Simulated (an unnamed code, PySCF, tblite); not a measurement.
# How well does each level of theory give the bulk modulus B0 of rock-salt LiF?

Reference value: 76.3 GPa (measured, 0 K value with the zero-point phonon effect removed; as tabulated in Mejia-Rodriguez and Trickey (2018), arXiv:1807.09216).

Problem. Which of these levels comes closest to the reference?
A. GFN1-xTB (tblite)
B. Hartree–Fock (unnamed code)
C. PBE (unnamed code)
D. CCSD(T) (PySCF)

Solution. B, Hartree–Fock (unnamed code)

```json
[
 {"level (code)": "GFN1-xTB (tblite)", "value (GPa)": "43.9", "cell (Å³/atom)": "8.91", "error (%)": "-42"},
 {"level (code)": "PBE (unnamed code)", "value (GPa)": "67.1", "cell (Å³/atom)": "8.41", "error (%)": "-12.1"},
 {"level (code)": "Hartree–Fock (unnamed code)", "value (GPa)": "77.7", "cell (Å³/atom)": "7.97", "error (%)": "+1.8"},
 {"level (code)": "CCSD(T) (PySCF)", "value (GPa)": "71.7 ± 3", "cell (Å³/atom)": "8.08", "error (%)": "-6.0"}
]
```

Once the reference is moved by up to 1.7 % (a margin picked here for doubts on the reference and the settings) and values within 1.7 % count as equal, the nearest can be Hartree–Fock (+1.8 %) or CCSD(T) (-6.0 %). Farthest off among them: GFN1-xTB (-42 %). Within 10 %: Hartree–Fock, CCSD(T).

A ± on a computed value is a rough bar: the spread of its extrapolation, a floor set from checks against published values, or a statistical error. CCSD(T): the Li 1s shell is left out of the correlation, and the bar doesn't cover what this shifts, so its place behind Hartree–Fock holds for this frozen-core setup only. GFN1-xTB: the method was fitted mainly to molecules. GFN1-xTB: the run uses a supercell at the zone centre in place of a k mesh. Each level is taken at its own relaxed cell. Cutoffs and k meshes differ between the levels. The unnamed code's density-functional and Hartree–Fock values are scalar-relativistic unless marked +SOC, with PAW data made under PBE.

Differences are worked out from the printed values.
